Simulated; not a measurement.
# C2H6N−: single points with varied inputs

Aim: run C2H6N− under a spread of inputs, and see what each costs and gives.

Program: an electronic-structure code, Gaussian basis. Level of theory: the settings change from run to run. These are calculated values, not measurements.

## (1) The relaxed structure

The geometry comes from an earlier relaxation with PBE0-D4 in a triple-zeta def2 set; it is a stationary point, not always the lowest conformer.

SMILES `C[N-]C`, 9 atoms, charge -1, spin multiplicity 1.

Atoms are counted from 1 here; the program's logs count them from 0.

Bond lengths: C1–N2 1.402 Å, C1–H4 1.136 Å, C1–H5 1.102 Å, C1–H6 1.136 Å, N2–C3 1.402 Å, C3–H7 1.136 Å, C3–H8 1.102 Å, C3–H9 1.136 Å. Angles: N2–C1–H4 114.8°, N2–C1–H5 111.8°, N2–C1–H6 114.8°, H4–C1–H5 105.9°, H4–C1–H6 102.7°, H5–C1–H6 105.9°, C1–N2–C3 108.9°, N2–C3–H7 114.8°, N2–C3–H8 111.8°, N2–C3–H9 114.8°, H7–C3–H8 105.9°, H7–C3–H9 102.7°, H8–C3–H9 105.9°.

Geometry (Å):

```xyz
9

C    -0.21555    0.81540   -0.77322
N     0.47327   -0.40047   -0.66007
C     0.31000   -0.89532    0.64149
H    -1.33056    0.75197   -0.56783
H    -0.11853    1.24819   -1.78192
H     0.12545    1.62468   -0.05332
H    -0.76727   -1.08161    0.94851
H     0.83445   -1.85396    0.78343
H     0.68874   -0.20886    1.46295
```

## (2) B2GP-PLYP/x2c-TZVPPall

Options: charge 0, multiplicity 2, atoms shaken by 0.15 Å, finite nuclei.

File in.yaml:

```yaml
crystal:
  periodic: [false, false, false]
  atoms:
    - {symbol: C, position_ang: [-0.263929, 0.653479, -1.055873]}
    - {symbol: N, position_ang: [0.692108, -0.455896, -0.742913]}
    - {symbol: C, position_ang: [0.213664, -0.924748, 0.510078]}
    - {symbol: H, position_ang: [-1.465539, 0.898150, -0.533934]}
    - {symbol: H, position_ang: [-0.084540, 1.330612, -1.622791]}
    - {symbol: H, position_ang: [0.170119, 1.688545, 0.244634]}
    - {symbol: H, position_ang: [-0.757207, -1.274828, 0.792276]}
    - {symbol: H, position_ang: [1.029362, -1.836538, 0.651582]}
    - {symbol: H, position_ang: [0.745641, -0.297394, 1.595310]}
basis:
  gaussian: {orbitals: x2c-TZVPPall, nuclear_model: gaussian}
magnetization: {spin_polarized: true, initial_magnetization: 1}
hamiltonian: {xc: {name: B2GP-PLYP}}
```

Command:

```sh
> dft run in.yaml --threads 2 --pin off --events-out ev --progress --plain --max-ram 32768MiB --backend cpu
```

Output:

```text
Functional definition: B2GP-PLYP
  name "B2GP-PLYP"
  cite "Karton, Tarnopolsky, Lamère, Schatz & Martin, J. Phys. Chem. A 112, 12868 (2008) doi:10.1021/jp801805p"
  cite "Becke, Phys. Rev. A 38, 3098 (1988) doi:10.1103/PhysRevA.38.3098"
  cite "Lee, Yang & Parr, Phys. Rev. B 37, 785 (1988) doi:10.1103/PhysRevB.37.785"
  parameter a = 0.65
  parameter c = 0.36
  exchange = (1 - a)*b88_x + a*exact_x
  correlation = (1 - c)*lyp_c + c*(mp2_os + mp2_ss)
1032 factors; integrals over basis functions are off by at most 1.0e-3 eV
mean field evaluation 1: about -3642.6197 eV, gradient 2.5e1 eV
mean field evaluation 2: about -3642.7475 eV, gradient 2.5e1 eV
mean field evaluation 4: about -3646.6394 eV, gradient 3.4e0 eV
mean field evaluation 8: about -3646.8470 eV, gradient 1.2e0 eV
mean field evaluation 16: about -3646.9367 eV, gradient 2.9e-2 eV
mean field evaluation 32: about -3646.9367 eV, gradient 6.0e-6 eV
mean field -3646.93670055 eV, -134.0224517628 hartree, gradient 6.0e-6 eV, S^2 0.961156; 0 other end points of the search recorded, 0 dependent functions left out
3 core orbitals not correlated: weight in the atoms' cores, before any rotation towards them, 1.000 or more for the frozen orbitals, at most 0.000 for the correlated occupied ones
reference -3646.93681486 eV, -134.0224559636 hartree; 10, 9 occupied and 164, 165 virtual orbitals, 1032 factors
second order -17.27788212 eV of doubles, -0.00000000 eV of singles
Total energy: -3653.15685242 eV, -134.2510381279 hartree
Relativity: scalar
```

It took 6.5 s on 2 threads, shared host.

⟨S²⟩ 0.961. The spin excess of 0.21 shows a contaminated determinant.

## (3) B97/x2c-TZVPPall

File in.yaml:

```yaml
crystal:
  periodic: [false, false, false]
  atoms:
    - {symbol: C, position_ang: [-0.215547, 0.815397, -0.773220]}
    - {symbol: N, position_ang: [0.473268, -0.400468, -0.660073]}
    - {symbol: C, position_ang: [0.309995, -0.895321, 0.641489]}
    - {symbol: H, position_ang: [-1.330560, 0.751972, -0.567828]}
    - {symbol: H, position_ang: [-0.118525, 1.248187, -1.781921]}
    - {symbol: H, position_ang: [0.125452, 1.624678, -0.053324]}
    - {symbol: H, position_ang: [-0.767274, -1.081610, 0.948507]}
    - {symbol: H, position_ang: [0.834452, -1.853960, 0.783431]}
    - {symbol: H, position_ang: [0.688738, -0.208865, 1.462950]}
basis:
  gaussian: {orbitals: x2c-TZVPPall}
total_charge: -1
hamiltonian: {xc: {name: B97}}
```

Same command.

Output:

```text
Functional definition: B97
  name "B97"
  cite "Becke, J. Chem. Phys. 107, 8554 (1997) doi:10.1063/1.475007"
  parameter cx = 0.1943
  parameter cx0 = 0.8094
  parameter cx1 = 0.5073
  parameter cx2 = 0.7481
  parameter css0 = 0.1737
  parameter css1 = 2.3487
  parameter css2 = -2.4868
  parameter cos0 = 0.9454
  parameter cos1 = 0.7471
  parameter cos2 = -4.5961
  exchange = spin_sum(e_x_unif_s*poly(b97_u_x, cx0, cx1, cx2)) + cx*exact_x
  correlation = spin_sum(e_c_pw_same_spin*poly(b97_u_same, css0, css1, css2))
      + integral(e_c_pw_opposite_spin*poly(b97_u_opposite, cos0, cos1, cos2))
869 factors; their error is unknown
mean field evaluation 1: about -3658.6098 eV, gradient 3.7e1 eV
mean field evaluation 2: about -3648.0331 eV, gradient 7.4e1 eV
mean field evaluation 4: about -3662.0479 eV, gradient 3.7e0 eV
mean field evaluation 8: about -3662.0763 eV, gradient 2.1e-2 eV
mean field evaluation 16: about -3662.0645 eV, gradient 9.3e-5 eV
mean field -3662.06450252 eV, -134.5783882311 hartree, gradient 1.8e-5 eV, S^2 0.000000; 0 other end points of the search recorded, 0 dependent functions left out
reference -3662.06452581 eV, -134.5783890869 hartree; 13, 13 occupied and 164, 164 virtual orbitals, 869 factors
Total energy: -3662.06452581 eV, -134.5783890869 hartree
Relativity: scalar
```

It took 3.8 s on 2 threads, shared host.

## (4) PBEsol/def2-SVP

Options: D3(BJ) with three-body dispersion, high accuracy.

Edit in.yaml of step 3 so:

```diff
@@ -13,4 +13,6 @@
 basis:
-  gaussian: {orbitals: x2c-TZVPPall}
+  gaussian: {orbitals: def2-SVP}
 total_charge: -1
-hamiltonian: {xc: {name: B97}}
+hamiltonian: {xc: {name: PBEsol}, dispersion: d3bjatm}
+accuracy: high
+output: {forces: true}
```

The command is unchanged.

Output:

```text
Functional definition: PBEsol
  name "PBEsol"
  cite "Perdew et al., Phys. Rev. Lett. 100, 136406 (2008) doi:10.1103/PhysRevLett.100.136406"
  cite "Perdew, Burke & Ernzerhof, Phys. Rev. Lett. 77, 3865 (1996) doi:10.1103/PhysRevLett.77.3865"
  parent pbesol
  exchange = pbesol_x
  correlation = pbesol_c
1803 factors; integrals over basis functions are off by at most 3.4e-9 eV
mean field evaluation 1: about -3633.4292 eV, gradient 3.5e1 eV
mean field evaluation 2: about -3614.9284 eV, gradient 8.9e1 eV
mean field evaluation 4: about -3636.8607 eV, gradient 5.2e0 eV
mean field evaluation 8: about -3636.9151 eV, gradient 3.1e-2 eV
mean field evaluation 16: about -3636.9151 eV, gradient 9.3e-7 eV
mean field -3636.91511586 eV, -133.6541653183 hartree, gradient 9.3e-9 eV, S^2 0.000000; 0 other end points of the search recorded, 0 dependent functions left out
the calculation of the forces begins
reference -3636.91511902 eV, -133.6541654345 hartree; 13, 13 occupied and 59, 59 virtual orbitals, 1803 factors
Total energy: -3636.95556427 eV, -133.6556517698 hartree
Atom 0 at    -0.215547     0.815397    -0.773220 Å, force     0.728525    -1.306967     0.155709 eV/Å
Atom 1 at     0.473268    -0.400468    -0.660073 Å, force     0.045385    -0.038582    -0.063454 eV/Å
Atom 2 at     0.309995    -0.895321     0.641489 Å, force     0.154968     0.559563    -1.387905 eV/Å
Atom 3 at    -1.330560     0.751972    -0.567828 Å, force    -0.788882     0.143534     0.169330 eV/Å
Atom 4 at    -0.118525     1.248187    -1.781921 Å, force     0.009154     0.360109    -0.636681 eV/Å
Atom 5 at     0.125452     1.624678    -0.053324 Å, force     0.077565     0.662975     0.475441 eV/Å
Atom 6 at    -0.767274    -1.081610     0.948507 Å, force    -0.703821    -0.132979     0.397978 eV/Å
Atom 7 at     0.834452    -1.853960     0.783431 Å, force     0.314539    -0.634000     0.185387 eV/Å
Atom 8 at     0.688738    -0.208865     1.462950 Å, force     0.162567     0.386346     0.704195 eV/Å
Dipole moment:    -0.065757     0.055642     0.091713 e Å
```

Run time: 2.8 s. Hardware: 2 threads, shared host.

Largest force 1.504 eV/Å.

## (5) HSE06/6-31G

Options: D3(BJ) with three-body dispersion, high accuracy, the search for lower states set to off.

Edit in.yaml of step 4 so:

```diff
@@ -13,6 +13,6 @@
 basis:
-  gaussian: {orbitals: def2-SVP}
+  gaussian: {orbitals: 6-31G}
 total_charge: -1
-hamiltonian: {xc: {name: PBEsol}, dispersion: d3bjatm}
+hamiltonian: {xc: {name: HSE06}, dispersion: d3bjatm}
 accuracy: high
-output: {forces: true}
+scf: {lower_state_search: off}
```

Launched as before.

Output:

```text
Functional definition: HSE06
  name "HSE06"
  cite "Heyd, Scuseria & Ernzerhof, J. Chem. Phys. 118, 8207 (2003) doi:10.1063/1.1564060"
  cite "Krukau, Vydrov, Izmaylov & Scuseria, J. Chem. Phys. 125, 224106 (2006) doi:10.1063/1.2404663"
  cite "Heyd & Scuseria, J. Chem. Phys. 120, 7274 (2004) doi:10.1063/1.1668634"
  cite "Ernzerhof & Perdew, J. Chem. Phys. 109, 3313 (1998) doi:10.1063/1.476928"
  cite "Perdew, Burke & Ernzerhof, Phys. Rev. Lett. 77, 3865 (1996) doi:10.1103/PhysRevLett.77.3865"
  parent pbe
  parameter a = 0.25
  parameter omega = 0.11/bohr
  # The whole range is PBE's own exchange, as in plane waves. The composition of these papers is wPBEh.
  exchange = pbe_x - a*pbe_x_sr(omega) + a*exact_x_sr(omega)
  correlation = pbe_c
these checks for a lower state are left out or cut short: stability, starts, cluster_reference, orbital_swaps, neighbouring_geometries, increment
1063 factors; integrals over basis functions are off by at most 3.4e-9 eV
87 factors; integrals over basis functions are off by at most 8.8e-10 eV
mean field evaluation 1: about -3652.1916 eV, gradient 2.5e1 eV
mean field evaluation 2: about -3648.5331 eV, gradient 4.6e1 eV
mean field evaluation 4: about -3653.7523 eV, gradient 1.7e0 eV
mean field evaluation 8: about -3653.7500 eV, gradient 9.1e-3 eV
mean field evaluation 16: about -3653.7500 eV, gradient 8.0e-8 eV
mean field -3653.74998560 eV, -134.2728353702 hartree, gradient 3.3e-8 eV, S^2 0.000000; 0 other end points of the search recorded, 0 dependent functions left out
reference -3653.74998797 eV, -134.2728354571 hartree; 13, 13 occupied and 26, 26 virtual orbitals, 1063 factors
Total energy: -3653.81966702 eV, -134.2753961149 hartree
Checks for a lower state left out: stability, starts, cluster_reference, orbital_swaps, neighbouring_geometries, increment
```

It took 1.4 s on 2 threads, shared host.

## (6) wB97X-V/aug-cc-pVTZ

Edit in.yaml of step 5 so:

```diff
@@ -13,6 +13,5 @@
 basis:
-  gaussian: {orbitals: 6-31G}
+  gaussian: {orbitals: aug-cc-pVTZ}
 total_charge: -1
-hamiltonian: {xc: {name: HSE06}, dispersion: d3bjatm}
-accuracy: high
-scf: {lower_state_search: off}
+hamiltonian: {xc: {name: wB97X-V}}
+output: {forces: true}
```

The command is unchanged.

Output:

```text
Functional definition: wB97X-V
  name "wB97X-V"
  cite "Mardirossian & Head-Gordon, Phys. Chem. Chem. Phys. 16, 9904 (2014) doi:10.1039/C3CP54374A"
  cite "Becke, J. Chem. Phys. 107, 8554 (1997) doi:10.1063/1.475007"
  cite "Vydrov & Van Voorhis, J. Chem. Phys. 133, 244103 (2010) doi:10.1063/1.3521275"
  parameter omega = 0.3/bohr
  parameter cx = 0.167
  parameter cx1 = 0.603
  parameter cx2 = 1.194
  parameter css0 = 0.556
  parameter css1 = -0.257
  parameter cos0 = 1.219
  parameter cos1 = -1.850
  parameter b = 6.0
  parameter c = 0.01
  exchange = spin_sum(e_x_unif_sr(omega)*poly(b97_u_x, 1 - cx, cx1, cx2)) + cx*exact_x_sr(omega) + exact_x_lr(omega)
  correlation = spin_sum(e_c_pw_same_spin*poly(b97_u_same, css0, css1))
      + integral(e_c_pw_opposite_spin*poly(b97_u_opposite, cos0, cos1)) + vv10(b, c)
983 factors; their error is unknown
421 factors; integrals over basis functions are off by at most 1.9e-5 eV
mean field evaluation 1: about -3658.5374 eV, gradient 2.8e1 eV
mean field evaluation 2: about -3658.1091 eV, gradient 3.4e1 eV
mean field evaluation 4: about -3660.5517 eV, gradient 1.2e0 eV
mean field evaluation 8: about -3660.5656 eV, gradient 2.6e-2 eV
mean field evaluation 16: about -3660.5331 eV, gradient 5.0e-4 eV
mean field -3660.53311894 eV, -134.5221109225 hartree, gradient 5.4e-5 eV, S^2 0.000000; 0 other end points of the search recorded, 0 dependent functions left out
the calculation of the forces begins
reference -3660.53311562 eV, -134.5221108005 hartree; 13, 13 occupied and 263, 263 virtual orbitals, 983 factors
Total energy: -3660.53311562 eV, -134.5221108005 hartree
Atom 0 at    -0.215547     0.815397    -0.773220 Å, force    -0.242424     0.413002    -0.014113 eV/Å
Atom 1 at     0.473268    -0.400468    -0.660073 Å, force     0.225628    -0.191095    -0.314838 eV/Å
Atom 2 at     0.309995    -0.895321     0.641489 Å, force    -0.070112    -0.148345     0.450041 eV/Å
Atom 3 at    -1.330560     0.751972    -0.567828 Å, force     0.047918    -0.024132    -0.004570 eV/Å
Atom 4 at    -0.118525     1.248187    -1.781921 Å, force     0.001710     0.000775    -0.006067 eV/Å
Atom 5 at     0.125452     1.624678    -0.053324 Å, force     0.004934    -0.049771    -0.019826 eV/Å
Atom 6 at    -0.767274    -1.081610     0.948507 Å, force     0.035910     0.015298    -0.037206 eV/Å
Atom 7 at     0.834452    -1.853960     0.783431 Å, force     0.003550    -0.005227    -0.001114 eV/Å
Atom 8 at     0.688738    -0.208865     1.462950 Å, force    -0.007114    -0.010505    -0.052307 eV/Å
Dipole moment:    -0.157939     0.133641     0.220277 e Å
```

Run time: 15 s. Hardware: 2 threads, shared host; peak memory 0.87 GiB.

Largest force 0.479 eV/Å.

[end of part 1 of 2]
